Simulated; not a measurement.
# YIn3: competing structures

Theory: DFT PBE, scalar-relativistic, plane waves, PAW. Settings: cutoff 420 eV, Γ-centred meshes no coarser than 0.19 Å⁻¹ for metals and 0.3 Å⁻¹ for insulators (2π included), Gaussian smearing.

All energies are static (0 K, no zero-point motion). Larger cells and other orderings weren't all tried, so the list isn't exhaustive. For metals, differences of a few meV/atom aren't resolved. No run is spin-polarised.

| # | started from | space group | atoms | V (Å³/atom) | ΔE (meV/atom) | gap on mesh (eV) |
| --- | --- | --- | --- | --- | --- | --- |
| 1 | database cell | Pm-3m (No. 221) | 4 | 25.2 | 0 | 0.00 |
| 2 | Ni3Sn (D0_19) type | P6_3/mmc (No. 194) | 8 | 25.3 | 61 | 0.00 |
| 3 | A15 type | Pm-3n (No. 223) | 8 | 26.8 | 236 | 0.00 |
| 4 | BiF3 (D0_3) type | Fm-3m (No. 225) | 4 | 27.0 | 269 | 0.00 |

The lowest structure: Space group Pm-3m (No. 221), cubic, a = 4.656 Å. Y has 12 In at 3.29 Å; In is coordinated by 4 Y at 3.29 Å and 8 In at 3.29 Å. Its energy against the elements is -0.43 eV/atom. Energies over the elements count from the lowest elemental structures computed at the same level, with no empirical corrections.

```xyz
4
Lattice="4.6555 0.0000 0.0000 0.0000 4.6555 0.0000 0.0000 0.0000 4.6555" Properties=species:S:1:pos:R:3 pbc="T T T"
Y     0.0000    0.0000    0.0000
In    0.0000    2.3278    2.3278
In    2.3278    0.0000    2.3278
In    2.3278    2.3278    0.0000
```

The second: Space group P6_3/mmc (No. 194), hexagonal, a = 6.658 Å, c = 5.278 Å. Around Y lie 12 In at 3.29–3.33 Å; In has 8 In at 3.24–3.41 Å and 4 Y at 3.29–3.33 Å.

Cost: 10 of the runs behind this took 7.2 s to 3.3 min of wall time each (median 61 s), on 1 to 2 threads of various AMD EPYC, Arm Neoverse and Intel Xeon processors (where recorded). Launch command of the longest: `dft run input.yaml --threads 1 --pin off --max-ram 2560MiB --backend cpu --events-out ev --progress --plain --runs-dir out`. Some hosts were shared, and the program was a development build.
